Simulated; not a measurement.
# AlCl2 (doublet): one geometry, many settings at a displaced geometry (v1)

Aim: run AlCl2 (doublet) at one geometry under a spread of methods and options, and see what each costs and gives.

Program: an electronic-structure code, Gaussian basis. Level of theory: the settings change from run to run. These are calculated values, not measurements.

29 further runs of the same task are left out: 12 for a known fault of the program, 5 that didn't finish, 12 set aside as unsound or not needed. Runs told in other sessions of the task aren't counted.

## 1. The geometry

The geometry is a PBE0/def2-TZVP stationary point (not a proven minimum) with its atoms shifted at random (size 0.040 Å).

3 atoms, charge 0, spin multiplicity 2.

Atoms are counted from 1 here; the program's logs count them from 0.

Bond lengths: Al1–Cl2 2.104 Å, Al1–Cl3 2.080 Å. Angles: Cl2–Al1–Cl3 117.7°.

Geometry (Å):

```
Al   -0.0168   -0.7832    0.0235
Cl   -0.0176    0.2684   -1.7990
Cl    0.0304    0.3277    1.7811
```

## 2. BCCD(T) on UHF/def2-SVP

Input file in.yaml:

```yaml
crystal:
  periodic: [false, false, false]
  atoms:
    - {symbol: Al, position_ang: [-0.016768, -0.783174, 0.023513]}
    - {symbol: Cl, position_ang: [-0.017601, 0.268363, -1.798979]}
    - {symbol: Cl, position_ang: [0.030363, 0.327673, 1.781084]}
basis:
  gaussian: {orbitals: def2-SVP}
magnetization: {spin_polarized: true, initial_magnetization: 1}
correlation: {method: bccd_t, electrons: valence}
output: {forces: true}
```

Run with:

```sh
dft run in.yaml --threads 1 --pin off --events-out ev --progress --plain --max-ram 2393MiB
```

The log of the run (excerpt; [...] marks lines left out):

```text
Functional definition: HF
  name "HF"
  cite "Fock, Z. Phys. 61, 126 (1930) doi:10.1007/BF01340294"
  parent pbe
[...]
475 factors; integrals over basis functions are off by at most 8.6e-4 eV
[...]
mean field -31583.42444437 eV, -1160.6694403165 hartree, gradient 3.4e-6 eV, S^2 0.753008; 0 other end points of the search recorded, 0 dependent functions left out
15 core orbitals not correlated: weight in the atoms' cores, before any rotation towards them, 1.000 or more for the frozen orbitals, at most 0.000 for the correlated occupied ones
reference -31583.42444437 eV, -1160.6694403165 hartree; 9, 8 occupied and 30, 31 virtual orbitals, 475 factors
second order -8.20095913 eV of doubles, -0.00000000 eV of singles
cycle   1  -8.75137156 eV  change   -5.5e-1 eV  update   5.9e-2
[...]
cycle  12  -8.92750219 eV  change    6.6e-7 eV  update   9.2e-7
perturbative correction -0.20153725 eV, -0.0074063574 hartree
[...]
Total energy: -31592.55348381 eV, -1161.0049263281 hartree
Atom 0 at    -0.016768    -0.783174     0.023513 Å, force    -0.008287    -0.167321    -0.355892 eV/Å
Atom 1 at    -0.017601     0.268363    -1.798979 Å, force    -0.001646    -0.029558    -0.076800 eV/Å
Atom 2 at     0.030363     0.327673     1.781084 Å, force     0.009933     0.196879     0.432692 eV/Å
Dipole moment:    -0.006294    -0.305787     0.028588 e Å
```

Wall time 4.3 s (1 thread of Intel Xeon 6975P-C, shared host).

From the report: ⟨S²⟩ of the determinant 0.753 (pure doublet: 0.75); correlation -9.1290 eV; largest double amplitude 0.02.

## 3. BCCD(T) on ROHF/cc-pVDZ

in.yaml, as its differences from that of step 2:

```diff
@@ -7,5 +7,6 @@
 basis:
-  gaussian: {orbitals: def2-SVP}
-magnetization: {spin_polarized: true, initial_magnetization: 1}
+  gaussian: {orbitals: cc-pVDZ, fitting: {mean_field: def2-universal-jkfit}}
+magnetization: {spin_polarized: false, initial_magnetization: 1}
 correlation: {method: bccd_t, electrons: valence}
+scf: {lower_state_search: off}
 output: {forces: true}
```

Launched as before.

The log of the run (excerpt; [...] marks lines left out):

```text
Functional definition: HF
  name "HF"
  cite "Fock, Z. Phys. 61, 126 (1930) doi:10.1007/BF01340294"
  parent pbe
[...]
384 factors; integrals over basis functions are off by at most 3.7e-2 eV
[...]
mean field -31593.58018375 eV, -1161.0426568552 hartree, gradient 1.2e-6 eV, S^2 0.750000; 0 other end points of the search recorded, 0 dependent functions left out
15 core orbitals not correlated: weight in the atoms' cores, before any rotation towards them, 1.000 or more for the frozen orbitals, at most 0.000 for the correlated occupied ones
reference -31593.58018375 eV, -1161.0426568552 hartree; 9, 8 occupied and 30, 31 virtual orbitals, 384 factors
second order -8.31561885 eV of doubles, -0.01363988 eV of singles
cycle   1  -8.87124124 eV  change   -5.4e-1 eV  update   6.1e-2
[...]
cycle  12  -9.04640437 eV  change    1.0e-6 eV  update   1.1e-6
perturbative correction -0.20763004 eV, -0.0076302634 hartree
[...]
Total energy: -31602.83421816 eV, -1161.3827363471 hartree
Atom 0 at    -0.016768    -0.783174     0.023513 Å, force    -0.021843    -0.791833    -0.351281 eV/Å
Atom 1 at    -0.017601     0.268363    -1.798979 Å, force    -0.001806     0.269964    -0.590040 eV/Å
Atom 2 at     0.030363     0.327673     1.781084 Å, force     0.023649     0.521869     0.941320 eV/Å
Dipole moment:    -0.006213    -0.302636     0.029505 e Å
Checks for a lower state left out: starts, cluster_reference, orbital_swaps, neighbouring_geometries, increment
```

Run time: 3.8 s. Hardware: 1 thread of Intel Xeon 6975P-C, shared host.

From the report: correlation -9.2540 eV; largest double amplitude 0.02.

## 4. CISD/def2-mTZVP

Input file in.yaml:

```yaml
crystal:
  periodic: [false, false, false]
  atoms:
    - {symbol: Al, position_ang: [-0.016768, -0.783174, 0.023513]}
    - {symbol: Cl, position_ang: [-0.017601, 0.268363, -1.798979]}
    - {symbol: Cl, position_ang: [0.030363, 0.327673, 1.781084]}
basis:
  gaussian: {orbitals: def2-mTZVP, point_charges: [{charge: 0.50, position_ang: [3.603, 0.095, -0.565]}]}
magnetization: {spin_polarized: false, initial_magnetization: 1}
correlation: {active_space: {ras: {orbitals: [8, 1, 42], electrons: 17, max_holes: 2, max_particles: 2}, fixed_orbitals: true}}
```

The command is unchanged.

The log of the run:

```text
Functional definition: HF
  name "HF"
  cite "Fock, Z. Phys. 61, 126 (1930) doi:10.1007/BF01340294"
  parent pbe
  exchange = exact_x
  correlation = 0
562 factors; integrals over basis functions are off by at most 8.1e-4 eV
mean field evaluation 1: about -31592.4319 eV, gradient 1.5e1 eV
mean field evaluation 2: about -31592.4717 eV, gradient 1.6e1 eV
mean field evaluation 4: about -31593.7159 eV, gradient 1.4e0 eV
mean field evaluation 8: about -31593.7521 eV, gradient 3.3e-1 eV
mean field -31593.75302152 eV, -1161.0490085258 hartree, gradient 1.6e-6 eV, S^2 0.750000; 0 other end points of the search recorded, 0 dependent functions left out
reference -31593.75302152 eV, -1161.0490085258 hartree; 24, 23 occupied and 42, 43 virtual orbitals, 562 factors
state -31602.08953312 eV, -1161.3553696767 hartree
Total energy: -31602.08953312 eV, -1161.3553696767 hartree
```

Run time: 15 s. Hardware: 1 thread of Intel Xeon 6975P-C, shared host.

From the report: 291,531 determinants.

## 5. BCCD(T)/cc-pVDZ

Input file in.yaml:

```yaml
crystal:
  periodic: [false, false, false]
  atoms:
    - {symbol: Al, position_ang: [-0.016768, -0.783174, 0.023513]}
    - {symbol: Cl, position_ang: [-0.017601, 0.268363, -1.798979]}
    - {symbol: Cl, position_ang: [0.030363, 0.327673, 1.781084]}
basis:
  gaussian: {orbitals: cc-pVDZ}
magnetization: {spin_polarized: false, initial_magnetization: 1}
hamiltonian: {xc: {name: B3LYP}}
correlation: {method: bccd_t, electrons: outside_noble_gas}
accuracy: high
scf: {omitted_lower_state_checks: [cluster_reference]}
output: {forces: true}
```

Launched as before.

The log of the run (excerpt; [...] marks lines left out):

```text
Functional definition: B3LYP
  name "B3LYP"
  cite "Stephens, Devlin, Chabalowski & Frisch, J. Phys. Chem. 98, 11623 (1994) doi:10.1021/j100096a001"
  cite "Becke, Phys. Rev. A 38, 3098 (1988) doi:10.1103/PhysRevA.38.3098"
  cite "Lee, Yang & Parr, Phys. Rev. B 37, 785 (1988) doi:10.1103/PhysRevB.37.785"
  cite "Vosko, Wilk & Nusair, Can. J. Phys. 58, 1200 (1980) doi:10.1139/p80-159"
[...]
1130 factors; integrals over basis functions are off by at most 2.9e-9 eV
[...]
mean field -31646.25926701 eV, -1162.9785774578 hartree, gradient 1.2e-8 eV, S^2 0.750000; 0 other end points of the search recorded, 0 dependent functions left out
15 core orbitals not correlated: weight in the atoms' cores, before any rotation towards them, 1.000 or more for the frozen orbitals, at most 0.000 for the correlated occupied ones
reference -31593.14242197 eV, -1161.0265694062 hartree; 9, 8 occupied and 30, 31 virtual orbitals, 1130 factors
second order -8.59543236 eV of doubles, -0.22754949 eV of singles
cycle   1  -9.17158988 eV  change   -3.5e-1 eV  update   6.3e-2
[...]
cycle  21  -9.34142944 eV  change  -7.1e-10 eV  update   2.1e-9
perturbative correction -0.20799101 eV, -0.0076435287 hartree
[...]
Total energy: -31602.69184242 eV, -1161.3775041349 hartree
Atom 0 at    -0.016768    -0.783174     0.023513 Å, force    -0.021952    -0.796938    -0.351084 eV/Å
Atom 1 at    -0.017601     0.268363    -1.798979 Å, force    -0.001793     0.272479    -0.593204 eV/Å
Atom 2 at     0.030363     0.327673     1.781084 Å, force     0.023744     0.524459     0.944288 eV/Å
Dipole moment:    -0.006222    -0.303020     0.029510 e Å
Checks for a lower state left out: cluster_reference
```

It took 17 s on 1 thread of Intel Xeon 6975P-C, shared host; peak memory 0.42 GiB.

From the report: correlation -9.5494 eV; largest double amplitude 0.02.

## 6. CISD/6-31++G**

Input file in.yaml:

```yaml
crystal:
  periodic: [false, false, false]
  atoms:
    - {symbol: Al, position_ang: [-0.016768, -0.783174, 0.023513]}
    - {symbol: Cl, position_ang: [-0.017601, 0.268363, -1.798979]}
    - {symbol: Cl, position_ang: [0.030363, 0.327673, 1.781084]}
basis:
  gaussian: {orbitals: "6-31++G**", fitting: {mean_field: def2-universal-jkfit}}
magnetization: {spin_polarized: false, initial_magnetization: 1}
correlation: {active_space: {ras: {orbitals: [8, 1, 45], electrons: 17, max_holes: 2, max_particles: 2}, fixed_orbitals: true}}
accuracy: high
scf: {lower_state_search: off}
output: {forces: true}
```

Launched as before.

The log of the run (excerpt; [...] marks lines left out):

```text
Functional definition: HF
  name "HF"
  cite "Fock, Z. Phys. 61, 126 (1930) doi:10.1007/BF01340294"
  parent pbe
[...]
384 factors; integrals over basis functions are off by at most 8.1e-2 eV
[...]
mean field -31592.13458471 eV, -1160.9895320702 hartree, gradient 1.5e-8 eV, S^2 0.750000; 0 other end points of the search recorded, 0 dependent functions left out
reference -31592.13458471 eV, -1160.9895320702 hartree; 24, 23 occupied and 45, 46 virtual orbitals, 384 factors
state -31600.11872739 eV, -1161.2829439017 hartree
[...]
Total energy: -31600.11872739 eV, -1161.2829439017 hartree
Atom 0 at    -0.016768    -0.783174     0.023513 Å, force    -0.007383    -0.136752    -0.337655 eV/Å
Atom 1 at    -0.017601     0.268363    -1.798979 Å, force    -0.000496    -0.037232     0.024251 eV/Å
Atom 2 at     0.030363     0.327673     1.781084 Å, force     0.007879     0.173984     0.313404 eV/Å
Dipole moment:    -0.008317    -0.402169     0.034575 e Å
Checks for a lower state left out: starts, cluster_reference, orbital_swaps, neighbouring_geometries, increment
```

It took 16 s on 1 thread of Intel Xeon 6975P-C, shared host; peak memory 0.43 GiB.

From the report: 174,107 determinants.

## 7. The runs in one table

Where basis and cores are those of an earlier UCCSDT(Q)/cc-pVDZ run (-31602.8745 eV), and the records show the same count of frozen orbitals and kind of state, the miss against it is given; a blank cell means that this couldn't be shown.

| level | correlated | functions | energy (eV) | from UCCSDT(Q) (meV) | time |
| --- | --- | --- | --- | --- | --- |
| BCCD(T) on UHF/def2-SVP | valence | 54 | -31592.5535 |  | 4.3 s |
| BCCD(T) on ROHF/cc-pVDZ | valence | 54 | -31602.8342 | 40.3 | 3.8 s |
| CISD/def2-mTZVP (beside a point charge) | valence | 66 | -31602.0895 |  | 15 s |
| BCCD(T)/cc-pVDZ (on B3LYP orbitals) | outside noble gas | 54 | -31602.6918 | 182.6 | 17 s |
| CISD/6-31++G** | valence | 69 | -31600.1187 |  | 16 s |

## 8. Summary of results

```
quantity                                      value
    runs                                          5
quickest             BCCD(T) on ROHF/cc-pVDZ, 3.8 s
 slowest  BCCD(T)/cc-pVDZ (on B3LYP orbitals), 17 s
```

What this shows: Total energies in different bases, with other cores or another treatment of relativity can't be set against each other. BCCD(T)/cc-pVDZ (on B3LYP orbitals) took 4 times as long as BCCD(T) on ROHF/cc-pVDZ; the jobs differ in more than the method. Among the correlated runs with a miss given, it spans +40 to +183 meV. Cores frozen from Kohn-Sham orbitals shift the total energy.
